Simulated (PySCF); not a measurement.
# ethyl propyl ether (C5H12O): geometry, NMR shifts, spin-spin couplings and electronic excitations

Aim: predict the NMR shifts, spin-spin couplings and electronic excitations of ethyl propyl ether (C5H12O) (`CCCOCC`).

The runs use PySCF 2.14.0, with density-fitted response routines of our own; the level of theory stands in each step. All values are computed, except where a source is named. Atoms are numbered from 0 throughout.

**1. The molecule as given**

18 atoms, charge 0, multiplicity 1; geometry from: MMFF94s. The atoms were then displaced at random by about 0.03 Å, so the start is not that level's minimum.

Bonds of the start (Å): C0–C1 1.49, C1–C2 1.49, C2–O3 1.57, O3–C4 1.35, C4–C5 1.54, C0–H6 1.09, C0–H7 1.15, C0–H8 1.05, C1–H9 1.13, C1–H10 1.08, C2–H11 1.06, C2–H12 1.06, C4–H13 1.10, C4–H14 1.07, C5–H15 1.10, C5–H16 1.10, C5–H17 1.12.

**2. Optimising the geometry at PBE0-D3(BJ)/def2-SVP**

What the job is given:

```
{"job": {"xc": "PBE0", "basis": "def2-SVP", "d3": "d3bj", "grid": 1, "shake": 0.03, "kind": "geom"}, "charge": 0, "multiplicity": 1}
C     -2.916900    -0.467030    -0.231360
C     -1.751920     0.385280     0.118400
C     -0.520430    -0.386070    -0.199530
O      0.754710     0.435820     0.189360
C      1.884790    -0.251810    -0.081160
C      3.009410     0.703170     0.365040
H     -2.958620    -0.637300    -1.310960
H     -3.831090     0.207880    -0.034460
H     -3.035340    -1.310740     0.378420
H     -1.771850     0.655850     1.218850
H     -1.748440     1.340830    -0.395060
H     -0.382580    -0.610960    -1.222500
H     -0.527570    -1.282900     0.370350
H      1.888000    -1.154910     0.546460
H      1.967450    -0.495530    -1.115920
H      2.976490     1.673280    -0.161390
H      3.999350     0.253180     0.191450
H      2.908220     0.958890     1.451760
```

The run is started by

```console
OMP_NUM_THREADS=1 python probes_run.py task.json out
```

The driver reads the jobs from task.json and runs them one after another.

**Question.** This job is followed by: GIAO PBE0/pcSseg-1 NMR shielding, non-relativistic, gas phase; B3LYP/pcJ-1 indirect spin-spin coupling, non-relativistic, gas phase; TDDFT CAM-B3LYP/def2-SVPD, vertical, gas phase, core orbitals frozen in the response; GIAO WP04/pcSseg-1 NMR shielding, non-relativistic, gas phase. Predict these results of the whole session: point group; rotational constants (main isotopes); 13C shifts against TMS (PBE0/pcSseg-1); 1H shifts against TMS (PBE0/pcSseg-1, means over atoms taken as alike); 17O shifts against H2O (PBE0/pcSseg-1); largest coupling of the table (B3LYP/pcJ-1); lowest singlet (CAM-B3LYP/def2-SVPD); brightest single state of those computed; lowest triplet; vertical ionisation energy (ΔSCF); range of the shift of O3.

The runs gave:

| quantity | value |
| --- | --- |
| point group | Cs |
| rotational constants (main isotopes) | 15.85, 1.28, 1.23 GHz |
| 13C shifts against TMS (PBE0/pcSseg-1) | 75.8, 68.3, 26.3, 17.5, 11.3 ppm |
| 1H shifts against TMS (PBE0/pcSseg-1, means over atoms taken as alike) | 3.26, 3.09, 1.56, 1.22, 0.89 ppm |
| 17O shifts against H2O (PBE0/pcSseg-1) | 55.5 ppm |
| measured, and computed on the same scale | C2 δ 72.5, 75.8; C1 δ 23.2, 26.3; C0 δ 10.7, 11.3 ppm |
| largest coupling of the table (B3LYP/pcJ-1) | 1J(C,H) C4–H13, 141.3 Hz |
| lowest singlet (CAM-B3LYP/def2-SVPD) | 7.17 eV (173 nm), f = 0.029 |
| brightest single state of those computed | state 4, 8.25 eV, f = 0.061 |
| lowest triplet | 6.98 eV |
| vertical ionisation energy (ΔSCF) | 9.67 eV |
| range of the shift of O3 | 51.9 to 55.5 ppm |

**Reading.** The start was shaken at random, so part of the energy gained undoes that. The optimisation took 8 steps and gained 0.885 eV; among the close pairs (by a distance rule), C2–O3 changed most, from 1.566 to 1.396 Å. No frequency check was run at this level, so the end point may be a saddle. At PBE0/pcSseg-1: The largest span, 86 ppm, is at C2, where the paramagnetic term is -139 ppm. Vibration, temperature and solvent are missing from the calculation, and it holds one conformer, so part of the miss against the measured shifts is not the functional's. Of the pairs tabulated at B3LYP/pcJ-1, C4–H13 (mean over like pairs) couples most strongly (141.3 Hz; Fermi contact 140.2 Hz). Couplings across rotatable bonds belong to this one conformer; where others are populated, the observed values are averages, and the simulated multiplets take (2 J gauche + J anti)/3 across rotating chain bonds. The lowest singlet, at 7.17 eV, is HOMO→LUMO 0.77, HOMO→LUMO+1 0.09 and is weak; of the 10 states computed, the strongest absorption comes from state 4 at 8.25 eV. The lowest triplet lies 0.19 eV below the lowest singlet (triplets in Tamm-Dancoff, singlets in full TDDFT). At CAM-B3LYP/def2-SVPD, the highest states lie near or above the ionisation energy, where they hang on the basis. ΔSCF puts the ionisation energy at 9.67 eV, 0.86 eV above −ε(HOMO). The dipole moment, 1.04 D, compares with 1.16 D measured (one conformer here). The polarisability is 3 % below the measured 10.68 Å³.

**Sources of the measured values.**

From Pretsch, Buehlmann, Badertscher, Structure Determination of Organic Compounds, 4th ed. (2009), for a solution: 13C shift of C2 against TMS 72.5 ppm; 13C shift of C1 against TMS 23.2 ppm; 13C shift of C0 against TMS 10.7 ppm.

Muller, Mokrushina, Arlt, J. Chem. Eng. Data 57 (2012) 1231, supporting information reports: dipole moment (phase not stated) 1.16 D.

From NIST CCCBDB Release 22 (SRD 101), experimental polarizabilities, for the gas: polarisability 10.68 Å³.

Wall-clock times with 18 atoms in the input: WP04/pcSseg-1 NMR shielding, 25 s; PBE0/pcSseg-1 NMR shielding, 28 s; B3LYP/pcJ-1 indirect spin-spin coupling, 89 s; PBE0-D3(BJ)/def2-SVP geometry optimisation, 1.7 min; TDDFT CAM-B3LYP/def2-SVPD, 2.1 min. They ran on one thread of Arm Neoverse N1. Each time covers all that its run computed. The hosts were shared, so the times are rough.
